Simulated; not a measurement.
Rock-salt RbF, treated with r²SCAN (PAW).

Settings: plane-wave cutoff 560 eV, 10×10×10 k mesh, Fermi–Dirac smearing 0.01 eV, scalar-relativistic PAW data made under PBE.

Pressure at four volumes; x = ln(V/22.379 Å³). One pressure is withheld.

| V (Å³/atom) | x | P (GPa) |
|---|---|---|
| 21.036 | -0.0619 | 2.186 |
| 22.379 | 0.0000 | -0.002 |
| 23.274 | 0.0392 | -1.074 |
| 23.722 | 0.0583 | ? |

**Question.** Pass a parabola P(x) through the three rows shown, estimate the bulk modulus and its pressure derivative near zero pressure, and predict the withheld pressure.

**Answer.** Slopes between the rows: (-0.002 − (2.186))/(0.0000 − (-0.0619)) = -35.35 and (-1.074 − (-0.002))/(0.0392 − (0.0000)) = -27.35 GPa. Their difference over the span 0.1011 is c = 8.00/0.1011 = 79.1 GPa, so P(x) = 2.186 + (-35.35)(x − (-0.0619)) + 79.1 (x − (-0.0619))(x − (0.0000)). At the middle row B = −dP/dx = −[-35.35 + 79.1 × 0.0619] = 30.5 GPa, and B′ = dB/dP = 2c/B = 5.2. At x = 0.0583 the parabola gives -1.509 GPa; the run gives -1.520 GPa. The Birch–Murnaghan fit to the energies at all volumes has B0 = 30.2 GPa and B′ = 5.1.

Measured, for comparison: bulk modulus 30.1 GPa (4 K, not corrected to a static lattice; as tabulated in Doll and Stoll (1998), arXiv:cond-mat/9801031). Computed less measured: bulk modulus +0.3 %. A static lattice is as a rule a little smaller and stiffer than an uncorrected measurement, which can account for part of this in the bulk modulus.
